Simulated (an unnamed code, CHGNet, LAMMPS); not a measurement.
How well does each level of theory give the lattice parameter a of antiferromagnetic bcc Cr?

Reference value: 2.877 Å (measured, corrected for temperature and zero-point phonon effects; as tabulated in Levämäki et al. (2014), arXiv:1402.3671).

| level (code) | value (Å) | error (%) |
|---|---|---|
| Lennard-Jones jacobson2022 (LAMMPS) | 2.879 | +0.07 |
| CHGNet 0.3.0 | 2.858 | -0.66 |
| LDA (unnamed code) | 2.789 | -3.06 |
| PBE (unnamed code) | 2.866 | -0.38 |
| PBEsol (unnamed code) | 2.815 | -2.16 |
| RPBE (unnamed code) | 2.905 | +0.97 |
| PBE-D4 (unnamed code) | 2.838 | -1.36 |
| rVV10 (unnamed code) | 2.871 | -0.21 |
| r²SCAN (unnamed code) | 2.961 | +2.92 |
| r²SCAN+rVV10 (unnamed code) | 2.945 | +2.36 |
| HSE06 (unnamed code) | 3.056 | +6.22 |
| r²SCANh (unnamed code) | 3.021 | +5.01 |

Leaving aside Lennard-Jones jacobson2022 (doubt noted below): Once the reference is moved by up to 0.30 % (a margin picked here for doubts on the reference and the settings) and values within 0.10 % count as equal, the nearest can be rVV10 (-0.21 %) or PBE (-0.38 %). Farthest off among them: HSE06 (+6.22 %).

Spin-polarised runs: PBE (opposed moments), RPBE (opposed moments), PBE-D4 (opposed moments), rVV10 (opposed moments), r²SCAN (opposed moments), r²SCAN+rVV10 (opposed moments), HSE06 (opposed moments), r²SCANh (opposed moments). The crystal itself was run without spin with LDA, PBEsol; a magnetic state was not tried in these runs. Lennard-Jones jacobson2022: the pair potential was fitted to the lattice constant and cohesive energy (Morse: the bulk modulus too), so those matches are no test. Lennard-Jones jacobson2022: pair potentials favour close packing, so symmetry can be all that holds this lattice. PBE, RPBE, PBE-D4, rVV10, r²SCAN, r²SCAN+rVV10, HSE06, r²SCANh: the commensurate order stands in for chromium's spin-density wave, and the size of the moments varies much between levels. HSE06, r²SCANh: the cell's volume is over a tenth larger than the measured one: the level's own overestimate first of all, though another magnetic state is possible. Cutoffs and k meshes differ between the levels. The unnamed code's density-functional and Hartree–Fock values are scalar-relativistic unless marked +SOC, with PAW data made under PBE.

Empirical potentials (Lennard-Jones jacobson2022) are fitted to chosen data: where that held the value shown, agreement is built in, and what lay outside the fit can be far off. Machine-learned potentials (CHGNet 0.3.0) are trained on DFT data: a solid inside that data is no test of them.

Differences are worked out from the printed values.

The unnamed code is a quantum-chemistry and plane-wave program.
